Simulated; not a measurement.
# BH₃Cl (doublet): PBE, revPBE, r2SCAN, PBE0 over a scan of the distance B1–H4 along a hydrogen transfer, cc-pVDZ

Aim: run BH₃Cl (doublet) with these functionals over a scan of the distance B1–H4 along a hydrogen transfer, and hold them against the top wave-function level at the same points.

The runs use an electronic-structure code, Gaussian basis; cc-pVDZ, all electrons in the functionals.

Plan: PBE, revPBE, r2SCAN, PBE0, at 1.110 Å; 1.194 Å; 1.238 Å; 1.282 Å; 1.327 Å; 1.371 Å; 1.415 Å; 1.460 Å; 1.504 Å.

19 further runs of the same task are left out: 9 for a known fault of the program, 1 for a mislabelled method, 5 that didn't finish, 4 set aside as unsound or not needed.

### Step 1. What is computed

The geometry derives from fragments relaxed apart (PBE0/def2-TZVP) and kept rigid, so it is no stationary point. A hydrogen atom is moved between rigid fragments.

5 atoms, charge 0, spin multiplicity 2.

Atoms are counted from 1 here; the program's logs count them from 0.

Bond lengths: B1–H2 1.193 Å, B1–H3 1.193 Å, B1–H4 1.193 Å. Angles: H2–B1–H3 120.0°, H2–B1–H4 120.0°, H3–B1–H4 120.0°.

No dispersion term is added.

The geometry shown and the zero of energy belong to the point 1.194 Å. The yardstick, UCCSDT(Q), and other wave-function levels (R restricted, U unrestricted, valence and pair active spaces) come from earlier runs.

### Step 2. PBE, 1.110 Å

Input file in.yaml:

```yaml
crystal:
  periodic: [false, false, false]
  atoms:
    - {symbol: B, position_ang: [-2.051191, 0.000000, 0.000000]}
    - {symbol: H, position_ang: [-2.647924, 1.033571, 0.000000]}
    - {symbol: H, position_ang: [-2.647924, -1.033571, 0.000000]}
    - {symbol: H, position_ang: [-0.941191, 0.000000, 0.000000]}
    - {symbol: Cl, position_ang: [0.802809, 0.000000, 0.000000]}
basis:
  gaussian: {orbitals: cc-pVDZ}
magnetization: {spin_polarized: true, initial_magnetization: 1}
hamiltonian: {xc: {name: PBE}}
output: {orbitals: {seedname: orbitals}}
```

Run with:

```console
$ dft run in.yaml --threads 1 --pin off --events-out ev --progress --plain --max-ram 2393MiB
```

The program printed, shortened:

```text
Functional definition: PBE
  name "PBE"
  cite "Perdew, Burke & Ernzerhof, Phys. Rev. Lett. 77, 3865 (1996) doi:10.1103/PhysRevLett.77.3865"
  parent pbe
[...]
592 factors; their error is unknown
[...]
mean field -13238.12136642 eV, -486.4919870949 hartree, gradient 2.3e-5 eV, S^2 0.751561; 0 other end points of the search recorded, 0 dependent functions left out
reference -13238.12139398 eV, -486.4919881080 hartree; 13, 12 occupied and 34, 35 virtual orbitals, 592 factors
Total energy: -13238.12139398 eV, -486.4919881080 hartree
```

Wall time 1.1 s (1 thread of Arm Neoverse V1, shared host).

From the report: ⟨S²⟩ of the determinant 0.752 (pure doublet: 0.75).

### Step 3. PBE, 1.194 Å

Input file in.yaml:

```yaml
crystal:
  periodic: [false, false, false]
  atoms:
    - {symbol: B, position_ang: [-2.052898, 0.000000, 0.000000]}
    - {symbol: H, position_ang: [-2.649631, 1.033571, 0.000000]}
    - {symbol: H, position_ang: [-2.649631, -1.033571, 0.000000]}
    - {symbol: H, position_ang: [-0.859433, 0.000000, 0.000000]}
    - {symbol: Cl, position_ang: [0.801102, 0.000000, 0.000000]}
basis:
  gaussian: {orbitals: cc-pVDZ}
magnetization: {spin_polarized: true, initial_magnetization: 1}
hamiltonian: {xc: {name: PBE}}
output: {orbitals: {seedname: orbitals}}
```

Launched as before.

The program printed, shortened:

```text
Functional definition: PBE
  name "PBE"
  cite "Perdew, Burke & Ernzerhof, Phys. Rev. Lett. 77, 3865 (1996) doi:10.1103/PhysRevLett.77.3865"
  parent pbe
[...]
592 factors; their error is unknown
[...]
mean field -13238.34498991 eV, -486.5002051067 hartree, gradient 1.9e-5 eV, S^2 0.751722; 0 other end points of the search recorded, 0 dependent functions left out
reference -13238.34501756 eV, -486.5002061226 hartree; 13, 12 occupied and 34, 35 virtual orbitals, 592 factors
Total energy: -13238.34501756 eV, -486.5002061226 hartree
```

It took 1.2 s on 1 thread of Arm Neoverse V1, shared host.

From the report: ⟨S²⟩ of the determinant 0.752 (pure doublet: 0.75).

### Step 4. PBE, 1.238 Å

Input file in.yaml:

```yaml
crystal:
  periodic: [false, false, false]
  atoms:
    - {symbol: B, position_ang: [-2.053809, 0.000000, 0.000000]}
    - {symbol: H, position_ang: [-2.650542, 1.033571, 0.000000]}
    - {symbol: H, position_ang: [-2.650542, -1.033571, 0.000000]}
    - {symbol: H, position_ang: [-0.815809, 0.000000, 0.000000]}
    - {symbol: Cl, position_ang: [0.800191, 0.000000, 0.000000]}
basis:
  gaussian: {orbitals: cc-pVDZ}
magnetization: {spin_polarized: true, initial_magnetization: 1}
hamiltonian: {xc: {name: PBE}}
output: {orbitals: {seedname: orbitals}}
```

Same command.

The program printed, shortened:

```text
Functional definition: PBE
  name "PBE"
  cite "Perdew, Burke & Ernzerhof, Phys. Rev. Lett. 77, 3865 (1996) doi:10.1103/PhysRevLett.77.3865"
  parent pbe
[...]
592 factors; their error is unknown
[...]
mean field -13238.39778751 eV, -486.5021453826 hartree, gradient 1.6e-5 eV, S^2 0.751839; 0 other end points of the search recorded, 0 dependent functions left out
reference -13238.39781523 eV, -486.5021464015 hartree; 13, 12 occupied and 34, 35 virtual orbitals, 592 factors
Total energy: -13238.39781523 eV, -486.5021464015 hartree
```

Wall time 1.2 s (1 thread of Arm Neoverse V1, shared host).

From the report: ⟨S²⟩ of the determinant 0.752 (pure doublet: 0.75).

From 1.194 Å: -1.2 kcal/mol.

### Step 5. PBE, 1.282 Å

Input file in.yaml:

```yaml
crystal:
  periodic: [false, false, false]
  atoms:
    - {symbol: B, position_ang: [-2.054708, 0.000000, 0.000000]}
    - {symbol: H, position_ang: [-2.651442, 1.033571, 0.000000]}
    - {symbol: H, position_ang: [-2.651442, -1.033571, 0.000000]}
    - {symbol: H, position_ang: [-0.772708, 0.000000, 0.000000]}
    - {symbol: Cl, position_ang: [0.799292, 0.000000, 0.000000]}
basis:
  gaussian: {orbitals: cc-pVDZ}
magnetization: {spin_polarized: true, initial_magnetization: 1}
hamiltonian: {xc: {name: PBE}}
output: {orbitals: {seedname: orbitals}}
```

Same command.

The program printed, shortened:

```text
Functional definition: PBE
  name "PBE"
  cite "Perdew, Burke & Ernzerhof, Phys. Rev. Lett. 77, 3865 (1996) doi:10.1103/PhysRevLett.77.3865"
  parent pbe
[...]
592 factors; their error is unknown
[...]
mean field -13238.41824164 eV, -486.5028970582 hartree, gradient 1.5e-5 eV, S^2 0.751968; 0 other end points of the search recorded, 0 dependent functions left out
reference -13238.41826947 eV, -486.5028980808 hartree; 13, 12 occupied and 34, 35 virtual orbitals, 592 factors
Total energy: -13238.41826947 eV, -486.5028980808 hartree
```

It took 1.1 s on 1 thread of Arm Neoverse V1, shared host.

From the report: ⟨S²⟩ of the determinant 0.752 (pure doublet: 0.75).

From 1.194 Å: -1.7 kcal/mol.

### Step 6. PBE, 1.327 Å

Input file in.yaml:

```yaml
crystal:
  periodic: [false, false, false]
  atoms:
    - {symbol: B, position_ang: [-2.055629, 0.000000, 0.000000]}
    - {symbol: H, position_ang: [-2.652362, 1.033571, 0.000000]}
    - {symbol: H, position_ang: [-2.652362, -1.033571, 0.000000]}
    - {symbol: H, position_ang: [-0.728629, 0.000000, 0.000000]}
    - {symbol: Cl, position_ang: [0.798371, 0.000000, 0.000000]}
basis:
  gaussian: {orbitals: cc-pVDZ}
magnetization: {spin_polarized: true, initial_magnetization: 1}
hamiltonian: {xc: {name: PBE}}
output: {orbitals: {seedname: orbitals}}
```

Launched as before.

The program printed, shortened:

```text
Functional definition: PBE
  name "PBE"
  cite "Perdew, Burke & Ernzerhof, Phys. Rev. Lett. 77, 3865 (1996) doi:10.1103/PhysRevLett.77.3865"
  parent pbe
[...]
592 factors; their error is unknown
[...]
mean field -13238.41459264 eV, -486.5027629597 hartree, gradient 1.5e-5 eV, S^2 0.752102; 0 other end points of the search recorded, 0 dependent functions left out
reference -13238.41462060 eV, -486.5027639872 hartree; 13, 12 occupied and 34, 35 virtual orbitals, 592 factors
Total energy: -13238.41462060 eV, -486.5027639872 hartree
```

It took 1 s on 1 thread of Arm Neoverse V1, shared host.

From the report: ⟨S²⟩ of the determinant 0.752 (pure doublet: 0.75).

From 1.194 Å: -1.6 kcal/mol.

### Step 7. PBE, 1.371 Å

Input file in.yaml:

```yaml
crystal:
  periodic: [false, false, false]
  atoms:
    - {symbol: B, position_ang: [-2.056528, 0.000000, 0.000000]}
    - {symbol: H, position_ang: [-2.653262, 1.033571, 0.000000]}
    - {symbol: H, position_ang: [-2.653262, -1.033571, 0.000000]}
    - {symbol: H, position_ang: [-0.685528, 0.000000, 0.000000]}
    - {symbol: Cl, position_ang: [0.797472, 0.000000, 0.000000]}
basis:
  gaussian: {orbitals: cc-pVDZ}
magnetization: {spin_polarized: true, initial_magnetization: 1}
hamiltonian: {xc: {name: PBE}}
output: {orbitals: {seedname: orbitals}}
```

Same command.

The program printed, shortened:

```text
Functional definition: PBE
  name "PBE"
  cite "Perdew, Burke & Ernzerhof, Phys. Rev. Lett. 77, 3865 (1996) doi:10.1103/PhysRevLett.77.3865"
  parent pbe
[...]
592 factors; their error is unknown
[...]
mean field -13238.39240473 eV, -486.5019475690 hartree, gradient 1.5e-5 eV, S^2 0.752217; 0 other end points of the search recorded, 0 dependent functions left out
reference -13238.39243283 eV, -486.5019486019 hartree; 13, 12 occupied and 34, 35 virtual orbitals, 592 factors
Total energy: -13238.39243283 eV, -486.5019486019 hartree
```

Wall time 1 s (1 thread of Arm Neoverse V1, shared host).

From the report: ⟨S²⟩ of the determinant 0.752 (pure doublet: 0.75).

From 1.194 Å: -1.1 kcal/mol.

### Step 8. PBE, 1.415 Å

Input file in.yaml:

```yaml
crystal:
  periodic: [false, false, false]
  atoms:
    - {symbol: B, position_ang: [-2.057428, 0.000000, 0.000000]}
    - {symbol: H, position_ang: [-2.654162, 1.033571, 0.000000]}
    - {symbol: H, position_ang: [-2.654162, -1.033571, 0.000000]}
    - {symbol: H, position_ang: [-0.642428, 0.000000, 0.000000]}
    - {symbol: Cl, position_ang: [0.796572, 0.000000, 0.000000]}
basis:
  gaussian: {orbitals: cc-pVDZ}
magnetization: {spin_polarized: true, initial_magnetization: 1}
hamiltonian: {xc: {name: PBE}}
output: {orbitals: {seedname: orbitals}}
```

Launched as before.

The program printed, shortened:

```text
Functional definition: PBE
  name "PBE"
  cite "Perdew, Burke & Ernzerhof, Phys. Rev. Lett. 77, 3865 (1996) doi:10.1103/PhysRevLett.77.3865"
  parent pbe
[...]
592 factors; their error is unknown
[...]
mean field -13238.35449576 eV, -486.5005544401 hartree, gradient 1.5e-5 eV, S^2 0.752299; 3 other end points of the search recorded, 0 dependent functions left out
reference -13238.35452402 eV, -486.5005554788 hartree; 13, 12 occupied and 34, 35 virtual orbitals, 592 factors
Total energy: -13238.35452402 eV, -486.5005554788 hartree
```

Wall time 1.9 s (1 thread of Arm Neoverse V1, shared host).

From the report: ⟨S²⟩ of the determinant 0.752 (pure doublet: 0.75).

From 1.194 Å: -0.2 kcal/mol.

### Step 9. PBE, 1.460 Å

Input file in.yaml:

```yaml
crystal:
  periodic: [false, false, false]
  atoms:
    - {symbol: B, position_ang: [-2.058349, 0.000000, 0.000000]}
    - {symbol: H, position_ang: [-2.655082, 1.033571, 0.000000]}
    - {symbol: H, position_ang: [-2.655082, -1.033571, 0.000000]}
    - {symbol: H, position_ang: [-0.598349, 0.000000, 0.000000]}
    - {symbol: Cl, position_ang: [0.795651, 0.000000, 0.000000]}
basis:
  gaussian: {orbitals: cc-pVDZ}
magnetization: {spin_polarized: true, initial_magnetization: 1}
hamiltonian: {xc: {name: PBE}}
output: {orbitals: {seedname: orbitals}}
```

Same command.

The program printed, shortened:

```text
Functional definition: PBE
  name "PBE"
  cite "Perdew, Burke & Ernzerhof, Phys. Rev. Lett. 77, 3865 (1996) doi:10.1103/PhysRevLett.77.3865"
  parent pbe
[...]
592 factors; their error is unknown
[...]
mean field -13238.29913678 eV, -486.4985200353 hartree, gradient 1.4e-5 eV, S^2 0.752338; 3 other end points of the search recorded, 0 dependent functions left out
reference -13238.29916521 eV, -486.4985210801 hartree; 13, 12 occupied and 34, 35 virtual orbitals, 592 factors
Total energy: -13238.29916521 eV, -486.4985210801 hartree
```

Wall time 2 s (1 thread of Arm Neoverse V1, shared host).

From the report: ⟨S²⟩ of the determinant 0.752 (pure doublet: 0.75).

From 1.194 Å: +1.1 kcal/mol.

### Step 10. PBE, 1.504 Å

Input file in.yaml:

```yaml
crystal:
  periodic: [false, false, false]
  atoms:
    - {symbol: B, position_ang: [-2.059248, 0.000000, 0.000000]}
    - {symbol: H, position_ang: [-2.655982, 1.033571, 0.000000]}
    - {symbol: H, position_ang: [-2.655982, -1.033571, 0.000000]}
    - {symbol: H, position_ang: [-0.555248, 0.000000, 0.000000]}
    - {symbol: Cl, position_ang: [0.794752, 0.000000, 0.000000]}
basis:
  gaussian: {orbitals: cc-pVDZ}
magnetization: {spin_polarized: true, initial_magnetization: 1}
hamiltonian: {xc: {name: PBE}}
output: {orbitals: {seedname: orbitals}}
```

Same command.

The program printed, shortened:

```text
Functional definition: PBE
  name "PBE"
  cite "Perdew, Burke & Ernzerhof, Phys. Rev. Lett. 77, 3865 (1996) doi:10.1103/PhysRevLett.77.3865"
  parent pbe
[...]
592 factors; their error is unknown
[...]
mean field -13238.22509932 eV, -486.4957992087 hartree, gradient 1.4e-5 eV, S^2 0.752330; 3 other end points of the search recorded, 0 dependent functions left out
reference -13238.22512791 eV, -486.4958002592 hartree; 13, 12 occupied and 34, 35 virtual orbitals, 592 factors
Total energy: -13238.22512791 eV, -486.4958002592 hartree
```

Run time: 2.2 s. Hardware: 1 thread of Arm Neoverse V1, shared host.

From the report: ⟨S²⟩ of the determinant 0.752 (pure doublet: 0.75).

From 1.194 Å: +2.8 kcal/mol.

### Step 11. revPBE, 1.110 Å

Input file in.yaml:

```yaml
crystal:
  periodic: [false, false, false]
  atoms:
    - {symbol: B, position_ang: [-2.051191, 0.000000, 0.000000]}
    - {symbol: H, position_ang: [-2.647924, 1.033571, 0.000000]}
    - {symbol: H, position_ang: [-2.647924, -1.033571, 0.000000]}
    - {symbol: H, position_ang: [-0.941191, 0.000000, 0.000000]}
    - {symbol: Cl, position_ang: [0.802809, 0.000000, 0.000000]}
basis:
  gaussian: {orbitals: cc-pVDZ}
magnetization: {spin_polarized: true, initial_magnetization: 1}
hamiltonian: {xc: {name: revPBE}}
```

Launched as before.

The program printed, shortened:

```text
Functional definition: revPBE
  name "revPBE"
  cite "Zhang & Yang, Phys. Rev. Lett. 80, 890 (1998) doi:10.1103/PhysRevLett.80.890"
  cite "Perdew, Burke & Ernzerhof, Phys. Rev. Lett. 77, 3865 (1996) doi:10.1103/PhysRevLett.77.3865"
[...]
592 factors; their error is unknown
[...]
mean field -13242.29666271 eV, -486.6454264037 hartree, gradient 2.6e-5 eV, S^2 0.751747; 0 other end points of the search recorded, 0 dependent functions left out
reference -13242.29669687 eV, -486.6454276590 hartree; 13, 12 occupied and 34, 35 virtual orbitals, 592 factors
Total energy: -13242.29669687 eV, -486.6454276590 hartree
```

Wall time 1.2 s (1 thread of Arm Neoverse V1, shared host).

From the report: ⟨S²⟩ of the determinant 0.752 (pure doublet: 0.75).

### Step 12. revPBE, 1.194 Å

Input file in.yaml:

```yaml
crystal:
  periodic: [false, false, false]
  atoms:
    - {symbol: B, position_ang: [-2.052898, 0.000000, 0.000000]}
    - {symbol: H, position_ang: [-2.649631, 1.033571, 0.000000]}
    - {symbol: H, position_ang: [-2.649631, -1.033571, 0.000000]}
    - {symbol: H, position_ang: [-0.859433, 0.000000, 0.000000]}
    - {symbol: Cl, position_ang: [0.801102, 0.000000, 0.000000]}
basis:
  gaussian: {orbitals: cc-pVDZ}
magnetization: {spin_polarized: true, initial_magnetization: 1}
hamiltonian: {xc: {name: revPBE}}
```

Launched as before.

The program printed, shortened:

```text
Functional definition: revPBE
  name "revPBE"
  cite "Zhang & Yang, Phys. Rev. Lett. 80, 890 (1998) doi:10.1103/PhysRevLett.80.890"
  cite "Perdew, Burke & Ernzerhof, Phys. Rev. Lett. 77, 3865 (1996) doi:10.1103/PhysRevLett.77.3865"
[...]
592 factors; their error is unknown
[...]
mean field -13242.51516653 eV, -486.6534562710 hartree, gradient 2.2e-5 eV, S^2 0.751942; 0 other end points of the search recorded, 0 dependent functions left out
reference -13242.51520079 eV, -486.6534575297 hartree; 13, 12 occupied and 34, 35 virtual orbitals, 592 factors
Total energy: -13242.51520079 eV, -486.6534575297 hartree
```

Wall time 1.1 s (1 thread of Arm Neoverse V1, shared host).

From the report: ⟨S²⟩ of the determinant 0.752 (pure doublet: 0.75).

[end of part 1 of 4]
